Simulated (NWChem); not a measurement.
# HF/6-311G(d,p) run of C3H8O (1-propanol)

Wanted: the polarisability of C3H8O (1-propanol). 

The results are computed with NWChem 7.3.0.

3 further runs of the same task are left out: 3 set aside as unsound or not needed.

**Measured values to compare with.**

NIST CCCBDB quotes, for the gas: mean polarisability 45.01 bohr³.

The results are compared with them further down.

## 1. The molecule

The species is C3H8O (12 atoms), meant as a singlet with charge 0. As SMILES, `CCCO`. The shape is that of a PBE0-D4/def2-TZVP optimisation. This is one conformer, not always the lowest.

Bond lengths: C1–C2 1.519 Å, C2–C3 1.516 Å, C3–O4 1.412 Å, C1–H5 1.094 Å, C1–H6 1.092 Å, C1–H7 1.093 Å, C2–H8 1.097 Å, C2–H9 1.094 Å, C3–H10 1.101 Å, C3–H11 1.094 Å, O4–H12 0.961 Å. Some angles: C1–C2–C3 112.3°, C2–C3–O4 113.3°, C1–C2–H8 109.7°, C1–C2–H9 110.5°, C3–C2–H8 109.0°, C3–C2–H9 108.6°, C2–C1–H5 111.3°, C2–C1–H6 111.4°, C2–C1–H7 111.1°, C2–C3–H10 109.8°.

## 2. The response to a field at HF/6-311G(d,p)

Contents of c3h8o.nw:

```
echo
start c3h8o
memory stack 880 mb heap 220 mb global 1100 mb
geometry noautosym nocenter noautoz
C       -0.969100       1.139200      -0.250500
C       -0.161900       0.113800       0.526800
C        0.802100      -0.651000      -0.358500
O        1.602700      -1.571400       0.351900
H       -1.556100       0.666100      -1.042600
H       -1.662800       1.676100       0.399200
H       -0.316500       1.879500      -0.721400
H       -0.839700      -0.597900       1.015100
H        0.408200       0.599300       1.325000
H        0.247500      -1.152600      -1.166000
H        1.500700       0.042600      -0.835000
H        1.022000      -2.198800       0.790000
end
basis spherical bse
* library 6-311G**
end
scf
thresh 1e-08
maxiter 80
noprint "final vectors analysis"
end
property
response 1 0
end
task scf property
```

On the command line:

```bash
nwchem c3h8o.nw > c3h8o.out
```

What it wrote:

```text
[...]
  functions       =   120
[...]
  wavefunction    = RHF
[...]
         Total SCF energy =   -193.168795479470
      One-electron energy =   -521.198237773400
      Two-electron energy =    197.242392261557
 Nuclear repulsion energy =    130.787050032372
        Time for solution =     18.0s
[...]
 Anisotropic =       5.4837250
[...]
```

Wall time 36 s (1 thread of AMD EPYC 9R45 (Zen 5), shared host); peak memory 0.1 GiB.

## 3. What came out

At HF/6-311G**:

| quantity | value |
| --- | --- |
| total energy | -193.16880 Eh |
| dipole moment | 1.85 D |
| mean static polarisability | 37.7 bohr³ |

Mulliken charges run from -0.47 on O4 to +0.24 on H12. Experiment gives 45.0 bohr³ for the mean polarisability (NIST CCCBDB), so the computed value is 7.4 bohr³ (16 %) too low.
